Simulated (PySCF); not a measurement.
# Ethene, 1,1-difluoro- (C2H2F2): spin-spin couplings and electronic excitations at several levels of theory, part 1 of 2

How much do the spin-spin couplings and electronic excitations of Ethene, 1,1-difluoro- (C2H2F2) (`C=C(F)F`) depend on the level of theory, and what does each level cost?

Computed with PySCF 2.14.0, with density-fitted response routines of our own, on a single molecule in the gas phase. Atoms are numbered from 0 throughout.

**The experiment to reproduce.**

From NIST CCCBDB Release 22 (SRD 101), experimental dipoles, for the gas: dipole moment 1.389 D.

The runs below are set against these values where they give the same quantity.

### Step 1. The molecule as given

6 atoms, charge 0, multiplicity 1; geometry from: MMFF94s. The atoms were then displaced at random by about 0.03 Å, so the start is not that level's minimum.

Bonds of the start (Å): C0–C1 1.42, C1–F2 1.37, C1–F3 1.33, C0–H4 1.09, C0–H5 0.97.

### Step 2. Geometry optimisation at PBE0-D3(BJ)/def2-SVP

Job settings and geometry (Å):

```
{"job": {"xc": "PBE0", "basis": "def2-SVP", "d3": "d3bj", "grid": 1, "shake": 0.03, "kind": "geom"}, "charge": 0, "multiplicity": 1}
C      0.760710    -0.163460    -0.039260
C     -0.635550     0.063160     0.039340
F     -1.486260    -1.007740     0.087080
F     -1.040790     1.325950     0.066440
H      1.348010     0.752050    -0.138070
H      1.117000    -1.065980    -0.084810
```

On the command line:

```
> OMP_NUM_THREADS=1 python probes_run.py task.json out
```

The driver reads the jobs from task.json and runs them one after another.

The program printed:

```text
step   0  E = -276.54259287  max force = 0.131793
step   1  E = -276.57401508  max force = 0.042100
step   2  E = -276.57577231  max force = 0.018141
step   3  E = -276.57675484  max force = 0.009765
step   4  E = -276.57699197  max force = 0.002649
step   5  E = -276.57710614  max force = 0.001012
step   6  E = -276.57710922  max force = 0.000370
optimisation converged
```

Run time: 7.1 s. Hardware: 1 thread of Arm Neoverse V1, shared host; peak memory 0.28 GiB.

The steps of the relaxation:

| step | energy from step 0 (eV) | largest force component (eV/Å) |
| --- | --- | --- |
| 0 | 0.0000 | 6.7771 |
| 1 | -0.8550 | 2.1649 |
| 2 | -0.9029 | 0.9328 |
| 3 | -0.9296 | 0.5021 |
| 4 | -0.9360 | 0.1362 |
| 5 | -0.9392 | 0.0520 |
| 6 | -0.9392 | 0.0190 |

Distances of close pairs at the start and the end, largest changes first:

| bond | before (Å) | after (Å) | change (Å) |
| --- | --- | --- | --- |
| C0–H5 | 0.971 | 1.088 | +0.117 |
| C0–C1 | 1.417 | 1.324 | -0.093 |
| C1–F2 | 1.369 | 1.310 | -0.058 |
| C1–F3 | 1.326 | 1.311 | -0.016 |
| C0–H4 | 1.092 | 1.088 | -0.004 |

The final coordinates are the input of the step that follows.

| at the end point | value |
| --- | --- |
| point group (found at 0.08 Å tolerance) | C2v |
| rotational constants (GHz, main isotopes) | 11.082, 10.478, 5.386 |
| dipole moment (D) | 1.03 |

### Step 3. Spin-spin couplings: BHandHLYP/pcJ-1

Job settings and geometry (Å):

```
{"job": {"kind": "j", "xc": "BHandHLYP", "basis": "pcJ-1"}, "charge": 0, "multiplicity": 1}
C      0.739325    -0.038446    -0.085812
C     -0.576858     0.002528     0.048003
F     -1.355620    -1.047900     0.134049
F     -1.292905     1.098380     0.113876
H      1.303426     0.890029    -0.149165
H      1.245752    -1.000610    -0.130231
```

Method: BHandHLYP/pcJ-1 indirect spin-spin coupling, non-relativistic, gas phase.

The program printed:

```text
coarse grid: 5584 points
cycle   1  E = -276.8363478103  dE =  6.225e-01  |g| = 6.751e-01  |ddm| = 1.993e+00
cycle   2  E = -276.8287510017  dE =  7.597e-03  |g| = 7.409e-01  |ddm| = 6.527e-01
cycle   3  E = -276.9185794749  dE = -8.983e-02  |g| = 2.854e-02  |ddm| = 3.521e-01
cycle   4  E = -276.9188050858  dE = -2.256e-04  |g| = 1.456e-02  |ddm| = 3.359e-02
cycle   5  E = -276.9188449440  dE = -3.986e-05  |g| = 6.356e-03  |ddm| = 1.315e-02
cycle   6  E = -276.9188530840  dE = -8.140e-06  |g| = 1.229e-03  |ddm| = 4.549e-03
final grid: 56368 points
cycle   7  E = -276.9424774552  dE = -4.673e-05  |g| = 2.331e-03  |ddm| = 6.392e-03
cycle   8  E = -276.9424774652  dE = -9.977e-09  |g| = 2.195e-03  |ddm| = 2.049e-03
cycle   9  E = -276.9424781486  dE = -6.834e-07  |g| = 2.226e-04  |ddm| = 1.017e-03
cycle  10  E = -276.9424781552  dE = -6.642e-09  |g| = 5.112e-05  |ddm| = 1.336e-04
cycle  11  E = -276.9424781558  dE = -5.529e-10  |g| = 1.428e-05  |ddm| = 4.312e-05
converged SCF energy = -276.9424781558

Indirect spin-spin couplings (Hz)
  i      j    bonds     total        FC       PSO       DSO        SD
  0 C    1 C    1    143.657   144.581    -7.986     0.290     6.772
  0 C    2 F    2     44.845    49.218   -19.474    -0.374    15.475
  0 C    3 F    2     44.588    49.037   -19.530    -0.375    15.456
  0 C    4 H    1    192.761   191.218     0.668     0.651     0.224
  0 C    5 H    1    192.813   191.270     0.667     0.651     0.224
  1 C    2 F    1   -331.160  -290.612   -31.673     0.983    -9.859
  1 C    3 F    1   -331.375  -290.886   -31.637     0.983    -9.835
  1 C    4 H    2     -4.188    -2.558    -1.315    -0.209    -0.106
  1 C    5 H    2     -4.192    -2.559    -1.317    -0.209    -0.106
  2 F    3 F    2    -10.136    77.957   -95.179    -1.141     8.227
  2 F    4 H    3     28.645    32.319    -1.345    -2.541     0.212
  2 F    5 H    3     -6.274    -1.967    -2.816    -0.483    -1.007
  3 F    4 H    3     -6.409    -2.101    -2.818    -0.488    -1.003
  3 F    5 H    3     28.473    32.172    -1.367    -2.540     0.209
  4 H    5 H    2     -7.183    -7.477     3.947    -3.655     0.002
```

Run time: 6.5 s. Hardware: 1 thread of Arm Neoverse V1, shared host; peak memory 0.45 GiB.

Couplings of 1 Hz or more, nine at most for each number of bonds, with means over like pairs (isotopes 13C, 19F, 1H):

| pair | bonds | J (Hz) | Fermi contact (Hz) | dihedral (°) | measured size |
| --- | --- | --- | --- | --- | --- |
| C1–F2 | 1 | -331.3 | -290.7 | – | 287.0 |
| C0–H4 | 1 | 192.8 | 191.2 | – | – |
| C0–C1 | 1 | 143.7 | 144.6 | – | – |
| C0–F2 | 2 | 44.7 | 49.1 | – | – |
| F2–F3 | 2 | -10.1 | 78.0 | – | 32.7 |
| H4–H5 | 2 | -7.2 | -7.5 | – | – |
| C1–H4 | 2 | -4.2 | -2.6 | – | – |
| F2–H4 | 3 | 28.6 | 32.2 | -180 | – |
| F2–H5 | 3 | -6.3 | -2.0 | 0 | – |

Where two rows join the same classes of atoms, they are the two kinds of pair (J and J′ of an AA′XX′ pattern), each a mean over its own pairs alone.

Measured values: Jessen and Sauer, arXiv:2312.00705.

### Step 4. Indirect couplings: B3LYP/pcJ-0

Same as in step 3 but for these lines:

```diff
@@ -1,2 +1,2 @@
-{"job": {"kind": "j", "xc": "BHandHLYP", "basis": "pcJ-1"}, "charge": 0, "multiplicity": 1}
+{"job": {"kind": "j", "xc": "B3LYP", "basis": "pcJ-0"}, "charge": 0, "multiplicity": 1}
 C      0.739325    -0.038446    -0.085812
```

With the program's defaults for keys left out, this is: B3LYP/pcJ-0 indirect spin-spin coupling, non-relativistic, gas phase.

The program printed:

```text
coarse grid: 5584 points
cycle   1  E = -276.4653548809  dE =  3.151e-01  |g| = 7.290e-01  |ddm| = 2.617e+00
cycle   2  E = -276.3407253391  dE =  1.246e-01  |g| = 1.086e+00  |ddm| = 1.324e+00
cycle   3  E = -276.5699456309  dE = -2.292e-01  |g| = 1.020e-01  |ddm| = 8.383e-01
cycle   4  E = -276.5710313365  dE = -1.086e-03  |g| = 7.003e-02  |ddm| = 1.472e-01
cycle   5  E = -276.5721752172  dE = -1.144e-03  |g| = 1.031e-02  |ddm| = 6.272e-02
cycle   6  E = -276.5722006235  dE = -2.541e-05  |g| = 9.306e-04  |ddm| = 1.051e-02
cycle   7  E = -276.5722008392  dE = -2.157e-07  |g| = 5.898e-05  |ddm| = 8.640e-04
final grid: 56368 points
cycle   8  E = -276.5093469031  dE = -7.483e-05  |g| = 3.465e-03  |ddm| = 5.815e-03
cycle   9  E = -276.5093470323  dE = -1.292e-07  |g| = 1.827e-03  |ddm| = 2.540e-03
cycle  10  E = -276.5093474008  dE = -3.685e-07  |g| = 1.027e-03  |ddm| = 2.004e-03
cycle  11  E = -276.5093476422  dE = -2.414e-07  |g| = 2.997e-04  |ddm| = 1.076e-03
cycle  12  E = -276.5093476634  dE = -2.122e-08  |g| = 4.631e-05  |ddm| = 2.858e-04
cycle  13  E = -276.5093476638  dE = -3.824e-10  |g| = 5.312e-06  |ddm| = 3.915e-05
converged SCF energy = -276.5093476638

Indirect spin-spin couplings (Hz)
  i      j    bonds     total        FC       PSO       DSO        SD
  0 C    1 C    1     91.347    94.516    -7.935     0.307     4.459
  0 C    2 F    2     -7.415     2.177   -22.682    -0.315    13.405
  0 C    3 F    2     -7.621     2.044   -22.737    -0.316    13.388
  0 C    4 H    1    159.722   158.092     0.795     0.762     0.073
  0 C    5 H    1    159.768   158.138     0.794     0.763     0.073
  1 C    2 F    1   -485.730  -443.952   -36.973     1.182    -5.987
  1 C    3 F    1   -485.805  -444.097   -36.925     1.182    -5.965
  1 C    4 H    2     -1.422     0.287    -1.320    -0.178    -0.211
  1 C    5 H    2     -1.420     0.291    -1.322    -0.178    -0.211
  2 F    3 F    2   -283.067  -147.356  -149.079    -0.783    14.151
  2 F    4 H    3     26.590    30.458    -1.229    -2.396    -0.242
  2 F    5 H    3     -4.662     1.327    -4.295    -0.364    -1.329
  3 F    4 H    3     -4.754     1.230    -4.289    -0.369    -1.327
  3 F    5 H    3     26.396    30.283    -1.246    -2.396    -0.245
  4 H    5 H    2     -4.239    -3.454     2.439    -3.409     0.184
```

It took 2.5 s on 1 thread of Arm Neoverse V1, shared host; peak memory 0.45 GiB.

Key values: J(C1,F2) -485.8 Hz, J(F2,F3) -283.1 Hz, J(C0,H4) 159.7 Hz (means over like pairs).

### Step 5. J couplings: B3LYP/pcJ-2

Same as in step 4 but for these lines:

```diff
@@ -1,2 +1,2 @@
-{"job": {"kind": "j", "xc": "B3LYP", "basis": "pcJ-0"}, "charge": 0, "multiplicity": 1}
+{"job": {"kind": "j", "xc": "B3LYP", "basis": "pcJ-2"}, "charge": 0, "multiplicity": 1}
 C      0.739325    -0.038446    -0.085812
```

Method: B3LYP/pcJ-2 indirect spin-spin coupling, non-relativistic, gas phase.

The program printed:

```text
coarse grid: 5584 points
cycle   1  E = -277.1146700437  dE =  5.812e-01  |g| = 7.227e-01  |ddm| = 1.629e+00
cycle   2  E = -276.9875391768  dE =  1.271e-01  |g| = 1.113e+00  |ddm| = 7.077e-01
cycle   3  E = -277.2008219443  dE = -2.133e-01  |g| = 9.096e-02  |ddm| = 4.618e-01
cycle   4  E = -277.2023144897  dE = -1.493e-03  |g| = 5.263e-02  |ddm| = 8.234e-02
cycle   5  E = -277.2028381844  dE = -5.237e-04  |g| = 1.391e-02  |ddm| = 2.924e-02
cycle   6  E = -277.2028749490  dE = -3.676e-05  |g| = 3.034e-03  |ddm| = 7.433e-03
cycle   7  E = -277.2028770039  dE = -2.055e-06  |g| = 1.869e-04  |ddm| = 1.575e-03
final grid: 56368 points
cycle   8  E = -277.2005644309  dE = -9.267e-05  |g| = 4.998e-03  |ddm| = 3.557e-02
cycle   9  E = -277.2005597162  dE =  4.715e-06  |g| = 7.166e-03  |ddm| = 4.202e-03
cycle  10  E = -277.2005681417  dE = -8.426e-06  |g| = 8.034e-04  |ddm| = 3.004e-03
cycle  11  E = -277.2005682243  dE = -8.256e-08  |g| = 4.267e-04  |ddm| = 6.469e-04
cycle  12  E = -277.2005682639  dE = -3.964e-08  |g| = 1.214e-04  |ddm| = 2.565e-04
cycle  13  E = -277.2005682668  dE = -2.909e-09  |g| = 1.818e-05  |ddm| = 6.046e-05
cycle  14  E = -277.2005682669  dE = -8.583e-11  |g| = 9.545e-07  |ddm| = 1.201e-05
converged SCF energy = -277.2005682669

Indirect spin-spin couplings (Hz)
  i      j    bonds     total        FC       PSO       DSO        SD
  0 C    1 C    1    122.342   124.820    -7.639     0.289     4.871
  0 C    2 F    2     30.464    37.834   -18.845    -0.384    11.859
  0 C    3 F    2     30.167    37.610   -18.902    -0.384    11.843
  0 C    4 H    1    179.246   177.412     0.920     0.643     0.271
  0 C    5 H    1    179.298   177.464     0.919     0.643     0.271
  1 C    2 F    1   -372.031  -334.599   -33.558     0.945    -4.818
  1 C    3 F    1   -372.290  -334.921   -33.516     0.945    -4.799
  1 C    4 H    2      0.945     2.431    -1.219    -0.209    -0.058
  1 C    5 H    2      0.944     2.432    -1.221    -0.209    -0.058
  2 F    3 F    2    -82.849    10.564  -111.412    -1.208    19.206
  2 F    4 H    3     32.914    36.388    -1.576    -2.562     0.664
  2 F    5 H    3     -0.949     3.062    -2.425    -0.495    -1.091
  3 F    4 H    3     -1.101     2.913    -2.427    -0.500    -1.088
  3 F    5 H    3     32.728    36.227    -1.597    -2.562     0.659
  4 H    5 H    2     -3.387    -4.007     4.120    -3.667     0.166
```

Run time: 18 s. Hardware: 1 thread of Arm Neoverse V1, shared host; peak memory 0.83 GiB.

This run: J(C1,F2) -372.2 Hz, J(C0,H4) 179.3 Hz, J(C0,C1) 122.3 Hz (means over like pairs).

### Step 6. Spin-spin couplings: B3LYP/aug-cc-pVTZ-J

Same as in step 5 but for these lines:

```diff
@@ -1,2 +1,2 @@
-{"job": {"kind": "j", "xc": "B3LYP", "basis": "pcJ-2"}, "charge": 0, "multiplicity": 1}
+{"job": {"kind": "j", "xc": "B3LYP", "basis": "aug-cc-pVTZ-J"}, "charge": 0, "multiplicity": 1}
 C      0.739325    -0.038446    -0.085812
```

Method: B3LYP/aug-cc-pVTZ-J indirect spin-spin coupling, non-relativistic, gas phase.

The program printed:

```text
coarse grid: 5584 points
cycle   1  E = -277.1047179596  dE =  5.815e-01  |g| = 7.130e-01  |ddm| = 2.918e+00
cycle   2  E = -276.9789860682  dE =  1.257e-01  |g| = 1.101e+00  |ddm| = 1.255e+00
cycle   3  E = -277.1892387251  dE = -2.103e-01  |g| = 8.885e-02  |ddm| = 8.279e-01
cycle   4  E = -277.1906557264  dE = -1.417e-03  |g| = 5.250e-02  |ddm| = 1.295e-01
cycle   5  E = -277.1911781448  dE = -5.224e-04  |g| = 1.357e-02  |ddm| = 5.023e-02
cycle   6  E = -277.1912131239  dE = -3.498e-05  |g| = 3.003e-03  |ddm| = 1.259e-02
cycle   7  E = -277.1912151511  dE = -2.027e-06  |g| = 1.889e-04  |ddm| = 2.523e-03
final grid: 56368 points
cycle   8  E = -277.1875611431  dE = -1.296e-04  |g| = 5.947e-03  |ddm| = 1.342e-01
cycle   9  E = -277.1875543571  dE =  6.786e-06  |g| = 8.566e-03  |ddm| = 1.103e-02
cycle  10  E = -277.1875657304  dE = -1.137e-05  |g| = 8.412e-04  |ddm| = 6.211e-03
cycle  11  E = -277.1875657945  dE = -6.408e-08  |g| = 5.564e-04  |ddm| = 1.229e-03
cycle  12  E = -277.1875658661  dE = -7.159e-08  |g| = 1.043e-04  |ddm| = 5.289e-04
cycle  13  E = -277.1875658682  dE = -2.129e-09  |g| = 1.757e-05  |ddm| = 9.546e-05
cycle  14  E = -277.1875658683  dE = -7.856e-11  |g| = 9.956e-07  |ddm| = 1.771e-05
converged SCF energy = -277.1875658683

Indirect spin-spin couplings (Hz)
  i      j    bonds     total        FC       PSO       DSO        SD
  0 C    1 C    1    124.564   127.290    -7.307     0.287     4.295
  0 C    2 F    2     30.797    38.559   -17.893    -0.377    10.508
  0 C    3 F    2     30.500    38.330   -17.947    -0.377    10.494
  0 C    4 H    1    181.291   179.612     0.848     0.652     0.178
  0 C    5 H    1    181.344   179.666     0.847     0.653     0.178
  1 C    2 F    1   -375.932  -340.308   -32.150     0.973    -4.448
  1 C    3 F    1   -376.198  -340.632   -32.109     0.974    -4.431
  1 C    4 H    2      1.059     2.511    -1.192    -0.211    -0.049
  1 C    5 H    2      1.058     2.512    -1.194    -0.210    -0.049
  2 F    3 F    2    -77.842    11.798  -106.271    -1.157    17.789
  2 F    4 H    3     33.350    36.906    -1.672    -2.545     0.660
  2 F    5 H    3     -0.703     3.210    -2.362    -0.480    -1.072
  3 F    4 H    3     -0.860     3.057    -2.364    -0.484    -1.069
  3 F    5 H    3     33.160    36.740    -1.691    -2.544     0.655
  4 H    5 H    2     -3.505    -3.940     3.934    -3.643     0.145
```

Wall time 14 s (1 thread of Arm Neoverse V1, shared host); peak memory 0.73 GiB.

Key values: J(C1,F2) -376.1 Hz, J(C0,H4) 181.3 Hz, J(C0,C1) 124.6 Hz (means over like pairs).

### Step 7. Indirect couplings: B3LYP/def2-TZVP

Same as in step 6 but for these lines:

```diff
@@ -1,2 +1,2 @@
-{"job": {"kind": "j", "xc": "B3LYP", "basis": "aug-cc-pVTZ-J"}, "charge": 0, "multiplicity": 1}
+{"job": {"kind": "j", "xc": "B3LYP", "basis": "def2-TZVP"}, "charge": 0, "multiplicity": 1}
 C      0.739325    -0.038446    -0.085812
```

Level: B3LYP/def2-TZVP indirect spin-spin coupling, non-relativistic, gas phase.

The program printed:

```text
coarse grid: 5584 points
cycle   1  E = -277.1019043297  dE =  5.888e-01  |g| = 7.130e-01  |ddm| = 2.033e+00
cycle   2  E = -276.9756762846  dE =  1.262e-01  |g| = 1.100e+00  |ddm| = 8.779e-01
cycle   3  E = -277.1878169855  dE = -2.121e-01  |g| = 8.884e-02  |ddm| = 5.571e-01
cycle   4  E = -277.1893435544  dE = -1.527e-03  |g| = 4.808e-02  |ddm| = 1.059e-01
cycle   5  E = -277.1897809316  dE = -4.374e-04  |g| = 1.362e-02  |ddm| = 3.436e-02
cycle   6  E = -277.1898173689  dE = -3.644e-05  |g| = 2.828e-03  |ddm| = 8.790e-03
cycle   7  E = -277.1898192058  dE = -1.837e-06  |g| = 1.903e-04  |ddm| = 1.692e-03
final grid: 56368 points
cycle   8  E = -277.1914276311  dE = -4.043e-05  |g| = 4.104e-03  |ddm| = 2.870e-02
cycle   9  E = -277.1914242393  dE =  3.392e-06  |g| = 5.949e-03  |ddm| = 4.645e-03
cycle  10  E = -277.1914303962  dE = -6.157e-06  |g| = 6.951e-04  |ddm| = 3.133e-03
cycle  11  E = -277.1914304774  dE = -8.123e-08  |g| = 2.539e-04  |ddm| = 6.558e-04
cycle  12  E = -277.1914304901  dE = -1.273e-08  |g| = 1.003e-04  |ddm| = 1.954e-04
cycle  13  E = -277.1914304923  dE = -2.121e-09  |g| = 1.215e-05  |ddm| = 6.018e-05
cycle  14  E = -277.1914304923  dE = -3.826e-11  |g| = 8.160e-07  |ddm| = 9.589e-06
converged SCF energy = -277.1914304923

Indirect spin-spin couplings (Hz)
  i      j    bonds     total        FC       PSO       DSO        SD
  0 C    1 C    1    127.375   129.735    -6.879     0.278     4.242
  0 C    2 F    2     28.979    36.830   -18.151    -0.374    10.674
  0 C    3 F    2     28.676    36.593   -18.203    -0.374    10.660
  0 C    4 H    1    170.442   168.718     1.034     0.679     0.011
  0 C    5 H    1    170.495   168.771     1.034     0.679     0.011
  1 C    2 F    1   -399.468  -363.863   -32.070     1.009    -4.544
  1 C    3 F    1   -399.755  -364.208   -32.030     1.009    -4.526
  1 C    4 H    2      1.055     2.464    -1.133    -0.218    -0.057
  1 C    5 H    2      1.054     2.464    -1.135    -0.218    -0.058
  2 F    3 F    2   -115.729   -19.030  -112.070    -1.117    16.488
  2 F    4 H    3     28.601    32.976    -2.447    -2.528     0.600
  2 F    5 H    3     -0.755     3.373    -2.586    -0.464    -1.079
  3 F    4 H    3     -0.903     3.230    -2.589    -0.468    -1.076
  3 F    5 H    3     28.436    32.835    -2.466    -2.527     0.595
  4 H    5 H    2     -2.331    -2.143     3.198    -3.601     0.214
```

Wall time 7.1 s (1 thread of Arm Neoverse V1, shared host); peak memory 0.49 GiB.

This basis has no tight s functions, so the Fermi-contact terms are rough.

Key values: J(C1,F2) -399.6 Hz, J(C0,H4) 170.5 Hz, J(C0,C1) 127.4 Hz (means over like pairs).

### Step 8. J couplings: B3LYP/cc-pVTZ

Same as in step 7 but for these lines:

```diff
@@ -1,2 +1,2 @@
-{"job": {"kind": "j", "xc": "B3LYP", "basis": "def2-TZVP"}, "charge": 0, "multiplicity": 1}
+{"job": {"kind": "j", "xc": "B3LYP", "basis": "cc-pVTZ"}, "charge": 0, "multiplicity": 1}
 C      0.739325    -0.038446    -0.085812
```

Method: B3LYP/cc-pVTZ indirect spin-spin coupling, non-relativistic, gas phase.

The program printed:

```text
coarse grid: 5584 points
cycle   1  E = -277.0932281173  dE =  5.833e-01  |g| = 7.161e-01  |ddm| = 4.954e+00
cycle   2  E = -276.9679979099  dE =  1.252e-01  |g| = 1.104e+00  |ddm| = 2.163e+00
cycle   3  E = -277.1790939673  dE = -2.111e-01  |g| = 9.084e-02  |ddm| = 1.415e+00
cycle   4  E = -277.1806912676  dE = -1.597e-03  |g| = 4.708e-02  |ddm| = 2.042e-01
cycle   5  E = -277.1811060611  dE = -4.148e-04  |g| = 1.356e-02  |ddm| = 7.055e-02
cycle   6  E = -277.1811419780  dE = -3.592e-05  |g| = 2.700e-03  |ddm| = 2.164e-02
cycle   7  E = -277.1811436290  dE = -1.651e-06  |g| = 1.814e-04  |ddm| = 3.805e-03
final grid: 56368 points
cycle   8  E = -277.1775769256  dE = -4.250e-05  |g| = 5.617e-03  |ddm| = 5.946e-02
cycle   9  E = -277.1775701712  dE =  6.754e-06  |g| = 8.543e-03  |ddm| = 1.585e-02
cycle  10  E = -277.1775816011  dE = -1.143e-05  |g| = 6.096e-04  |ddm| = 9.652e-03
cycle  11  E = -277.1775816603  dE = -5.921e-08  |g| = 3.172e-04  |ddm| = 1.278e-03
cycle  12  E = -277.1775816818  dE = -2.146e-08  |g| = 8.479e-05  |ddm| = 4.912e-04
cycle  13  E = -277.1775816833  dE = -1.491e-09  |g| = 1.445e-05  |ddm| = 1.468e-04
cycle  14  E = -277.1775816833  dE = -5.201e-11  |g| = 9.202e-07  |ddm| = 2.045e-05
converged SCF energy = -277.1775816833

Indirect spin-spin couplings (Hz)
  i      j    bonds     total        FC       PSO       DSO        SD
  0 C    1 C    1    143.709   146.247    -6.989     0.280     4.171
  0 C    2 F    2     21.648    29.284   -17.873    -0.371    10.607
  0 C    3 F    2     21.398    29.103   -17.926    -0.372    10.592
  0 C    4 H    1    161.684   159.650     1.118     0.656     0.260
  0 C    5 H    1    161.731   159.698     1.117     0.656     0.260
  1 C    2 F    1   -356.373  -321.132   -31.977     1.010    -4.273
  1 C    3 F    1   -356.549  -321.364   -31.938     1.010    -4.256
  1 C    4 H    2      0.858     2.268    -1.127    -0.220    -0.063
  1 C    5 H    2      0.858     2.270    -1.129    -0.219    -0.063
  2 F    3 F    2   -122.412   -25.848  -111.731    -1.109    16.277
  2 F    4 H    3     27.165    31.440    -2.380    -2.532     0.637
  2 F    5 H    3      0.243     4.514    -2.754    -0.466    -1.051
  3 F    4 H    3      0.123     4.398    -2.756    -0.471    -1.048
  3 F    5 H    3     27.028    31.328    -2.399    -2.532     0.632
  4 H    5 H    2     -2.517    -2.491     3.466    -3.641     0.149
```

Wall time 7.8 s (1 thread of Arm Neoverse V1, shared host); peak memory 0.53 GiB.

This basis has no tight s functions, so the Fermi-contact terms are rough.

This run: J(C1,F2) -356.5 Hz, J(C0,H4) 161.7 Hz, J(C0,C1) 143.7 Hz (means over like pairs).

(Continued in part 2 of 2.)
